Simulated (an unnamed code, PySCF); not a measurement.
A calculation on grey tin (α-Sn) returned lattice constant a 6.686 Å, bulk modulus 35.2 GPa.

For reference: lattice constant a 6.477 Å (measured, static lattice: zero-point anharmonic expansion removed; as tabulated in Mejia-Rodriguez and Trickey (2018), arXiv:1807.09216); bulk modulus 42.8 GPa (measured, 0 K value with the zero-point phonon effect removed; as tabulated in Mejia-Rodriguez and Trickey (2018), arXiv:1807.09216).

Task: Which level of theory produced these numbers?
(A) LC-ωPBE (unnamed code)
(B) rVV10 (unnamed code)
(C) CCSD (PySCF)
(D) CCSD(T) (PySCF)

Result: B, rVV10 (unnamed code)

The others give: LC-ωPBE 6.392 Å, 63.1 GPa; CCSD 6.447 Å, 47.1 GPa; CCSD(T) 6.470 Å, 44.9 GPa.

Unless a cell is named, each level is at its own relaxed cell (CCSD 33.50, CCSD(T) 33.85, LC-ωPBE 32.65, rVV10 37.36 Å³/atom).

The unnamed code's density-functional and Hartree–Fock values are scalar-relativistic unless marked +SOC, with PAW data made under PBE.
